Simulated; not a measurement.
In DFT-PBE with PAW potentials, KBr in the rock salt structure (Fm-3m) relaxes to a = 6.706 Å. K has 6 nearest neighbours from 3.35 Å (octahedral); Br has 6 nearest neighbours from 3.35 Å (octahedral). Against the elements it lies at -1.77 eV/atom, with no fitted shifts.

It is gapped at this level: 4.31 eV (direct). The valence maximum lies at Γ and the conduction minimum at Γ. The screened hybrid HSE06 puts the gap at 5.47 eV. Gap from PBE with spin–orbit coupling: 4.15 eV. The electron mass is 0.39 mₑ (isotropic).

The bulk modulus is 13.5 GPa. The relaxed-ion elastic constants in GPa are C11 = 30.3, C12 = 5.1, C44 = 5.2. The elastic constants imply a Debye temperature near 167 K. Perturbation theory gives ε∞ = 2.50. Letting the ions move raises it to ε0 = 5.69. Born charges are K +1.14, Br -1.14 e. The phonon dispersion is stable (no imaginary branch). Without the LO–TO term the highest mode at Γ lies at 100 cm⁻¹. Bader charges are K +0.83, Br -0.83 e.

Measured, for comparison: gap (eV) 7.40 [temperature not stated; as given in arXiv:cond-mat/9809176] against 4.31 (4.15 with spin–orbit coupling); HSE06 5.47; a (Å) 6.541 [0 K or low temperature; as given in Klaus Doll, Hermann Stoll, Physical review. B, Condensed matter (1998), arXiv:cond-mat/9801031] against 6.706; B₀ (GPa) 17.9 [0 K or low temperature; 0 K; as given in Klaus Doll, Hermann Stoll, Physical review. B, Condensed matter (1998), arXiv:cond-mat/9801031] against 13.5. The calculation is for a static lattice.

Symmetry was held in the PBE relaxation. The references are the lowest solids computed at this level, not always the standard phases. Spin–orbit coupling is left out wherever it is not named.

Potentials: the later of the program's two PAW sets.
